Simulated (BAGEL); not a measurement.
# CH3F (fluoromethane) at B3LYP/6-31G(d) (density fitting with qzvpp-jkfit, spherical functions)

Aim: the energy change on altering one bond length of CH3F (fluoromethane) at B3LYP/6-31G* (density fitting with qzvpp-jkfit, spherical functions), from 2 runs. 

Program for the calculation: BAGEL 1.2.2.

19 further runs of the same task are left out: 6 that didn't finish, 13 set aside as unsound or not needed.

**The experiment to reproduce.**

NIST CCCBDB quotes, for the gas: dipole moment 1.85 D.

How close the calculation comes is told below.

**1. The structure to begin with**

CH3F: 5 atoms, total charge 0, spin state singlet. SMILES: `CF`. Geometry: relaxed at PBE0-D4/def2-TZVP.

Bond lengths: C1–F2 1.376 Å, C1–H3 1.092 Å, C1–H4 1.092 Å, C1–H5 1.092 Å. Angles: F2–C1–H3 109.1°, F2–C1–H4 109.1°, F2–C1–H5 109.1°, H3–C1–H4 109.9°, H3–C1–H5 109.9°, H4–C1–H5 109.9°.

**2. The energy at B3LYP/6-31G(d) (density fitting with qzvpp-jkfit, spherical functions)**

dft.json

```json
{ "bagel": [

{
  "title": "molecule",
  "basis": "6-31gs.json",
  "df_basis": "qzvpp-jkfit",
  "angstrom": true,
  "geometry": [
    { "atom": "C", "xyz": [      -0.050700,       0.032900,       0.007800 ] },
    { "atom": "F", "xyz": [       1.094100,      -0.710500,      -0.168600 ] },
    { "atom": "H", "xyz": [      -0.918700,      -0.626900,      -0.058000 ] },
    { "atom": "H", "xyz": [      -0.104800,       0.796000,      -0.772000 ] },
    { "atom": "H", "xyz": [      -0.019800,       0.508500,       0.990700 ] }
  ]
},

{
  "title": "ks",
  "xc_func": "b3lyp"
},

{
  "title": "print",
  "file": "orbitals.molden",
  "orbitals": true
}

]}
```

The basis set 6-31G* is read from a file made from the Basis Set Exchange's data (not shown).

Launch:

```sh
$ BAGEL_NUM_THREADS=1 BAGEL dft.json > dft.out
```

Log:

```text
* using 1 threads per process

  ===============================================================
  ===============================================================

  *** Geometry ***

  { "atom" : "C", "xyz" : [     -0.095809,      0.062172,      0.014740 ] },
  { "atom" : "F", "xyz" : [      2.067549,     -1.342650,     -0.318608 ] },
  { "atom" : "H", "xyz" : [     -1.736091,     -1.184669,     -0.109604 ] },
  { "atom" : "H", "xyz" : [     -0.198043,      1.504222,     -1.458869 ] },
  { "atom" : "H", "xyz" : [     -0.037417,      0.960926,      1.872152 ] },

  Number of auxiliary basis functions:      206

  Since a DF basis is specified, we compute 2- and 3-index integrals:
    o Being stored without compression. Storage requirement is 0.002 GB

  Number of basis functions:       34
  Number of electrons      :       18

    * METHOD: MOLECULE                             0.03

  *** Kohn-Sham DFT ***

    * Removing 7047 points whose weight is below 1.00e-10
    * Grid points: 67483

  === Nuclear Repulsion ===
    37.4512500556

       - DIIS with orbital gradients will be used.

  === KS iteration (b3lyp / 6-31gs.json) ===
      0       -126.41261686          0.23274395           0.09
      1       -114.89418470          0.22680735           0.07
      2       -120.32710858          0.23910203           0.06
      3       -138.00596270          0.12903179           0.06
      4       -138.83283334          0.10002366           0.06
      5       -139.26672753          0.07296168           0.06
      6       -139.71575016          0.01301777           0.06
      7       -139.72965265          0.00542108           0.06
      8       -139.73186867          0.00030028           0.06
      9       -139.73187786          0.00010235           0.06
     10       -139.73187893          0.00000364           0.06
     11       -139.73187893          0.00000019           0.06
     12       -139.73187893          0.00000004           0.06
     13       -139.73187893          0.00000000           0.06
    * SCF iteration converged.

    * Permanent dipole moment:
           (    0.554273,    -0.359895,    -0.085412) a.u.

    * METHOD: KS                                   1.04

    * METHOD: PRINT                                0.01

  ===============================================================
```

It took 1.3 s on 1 thread of AMD EPYC 7B13 (Zen 3), shared host; peak memory 0.14 GiB.

**3. The distorted shape**

input.json

```json
{ "bagel": [

{
  "title": "molecule",
  "basis": "6-31gs.json",
  "df_basis": "qzvpp-jkfit",
  "angstrom": true,
  "geometry": [
    { "atom": "C", "xyz": [      -0.034471,      -0.196017,       0.241726 ] },
    { "atom": "F", "xyz": [       1.110329,      -0.939417,       0.065326 ] },
    { "atom": "H", "xyz": [      -0.902471,      -0.855817,       0.175926 ] },
    { "atom": "H", "xyz": [      -0.104800,       0.796000,      -0.772000 ] },
    { "atom": "H", "xyz": [      -0.003571,       0.279583,       1.224626 ] }
  ]
},

{ "title": "ks", "xc_func": "b3lyp" },

{ "title": "print", "file": "orbitals.molden", "orbitals": true }

]}
```

The basis set 6-31G* is read from a file made from the Basis Set Exchange's data (not shown).

Launch:

```sh
$ BAGEL_NUM_THREADS=1 BAGEL input.json > input.out
```

Log:

```text
* using 1 threads per process

  ===============================================================
  ===============================================================

  *** Geometry ***

  { "atom" : "C", "xyz" : [     -0.065141,     -0.370418,      0.456796 ] },
  { "atom" : "F", "xyz" : [      2.098218,     -1.775241,      0.123448 ] },
  { "atom" : "H", "xyz" : [     -1.705423,     -1.617260,      0.332452 ] },
  { "atom" : "H", "xyz" : [     -0.198043,      1.504222,     -1.458869 ] },
  { "atom" : "H", "xyz" : [     -0.006748,      0.528335,      2.314208 ] },

  Number of auxiliary basis functions:      206

  Since a DF basis is specified, we compute 2- and 3-index integrals:
    o Being stored without compression. Storage requirement is 0.002 GB

  Number of basis functions:       34
  Number of electrons      :       18

    * METHOD: MOLECULE                             0.03

  *** Kohn-Sham DFT ***

    * Removing 6620 points whose weight is below 1.00e-10
    * Grid points: 67910

  === Nuclear Repulsion ===
    36.4314376550

       - DIIS with orbital gradients will be used.

  === KS iteration (b3lyp / 6-31gs.json) ===
      0       -126.33115418          0.22953891           0.09
      1       -115.02362546          0.22205978           0.07
      2       -120.64346276          0.23598574           0.06
      3       -137.70212195          0.13430125           0.06
      4       -138.68534619          0.10418159           0.06
      5       -139.13778969          0.07855574           0.06
      6       -139.66587052          0.01792678           0.06
      7       -139.69253948          0.00721551           0.06
      8       -139.69632794          0.00068546           0.06
      9       -139.69637427          0.00021117           0.06
     10       -139.69637884          0.00001224           0.06
     11       -139.69637885          0.00000243           0.06
     12       -139.69637885          0.00000019           0.06
     13       -139.69637885          0.00000010           0.06
     14       -139.69637885          0.00000003           0.06
     15       -139.69637885          0.00000002           0.07
     16       -139.69637885          0.00000000           0.06
    * SCF iteration converged.

    * Permanent dipole moment:
           (    0.525856,    -0.238308,    -0.192702) a.u.

    * METHOD: KS                                   1.25

    * METHOD: PRINT                                0.01

  ===============================================================
```

Run time: 1.5 s. Hardware: 1 thread of AMD EPYC 7B13 (Zen 3), shared host; peak memory 0.14 GiB.

**4. What came out**

Level: B3LYP/6-31G* (density fitting with qzvpp-jkfit, spherical functions).

| quantity | value |
| --- | --- |
| first shape: total energy | -139.73188 Eh |
| first shape: dipole moment | 1.69 D |
| first shape: HOMO energy | -9.01 eV |
| first shape: LUMO energy | 2.89 eV |
| first shape: HOMO–LUMO gap | 11.91 eV |
| distorted shape: total energy | -139.69638 Eh |
| distorted shape: dipole moment | 1.55 D |
| distorted shape: HOMO energy | -8.63 eV |
| distorted shape: LUMO energy | 1.27 eV |
| distorted shape: HOMO–LUMO gap | 9.89 eV |
| energy change with the C1–H4 bond stretched from 1.092 to 1.420 Å | 0.966 eV |

**Reading.** With the C1–H4 bond stretched from 1.092 to 1.420 Å the energy rises by 0.97 eV (93.2 kJ/mol). The first shape isn't relaxed at this level, so the change isn't measured from a minimum. The measured dipole moment is 1.85 D (NIST CCCBDB); the computed value is 0.16 D (8 %) too low.
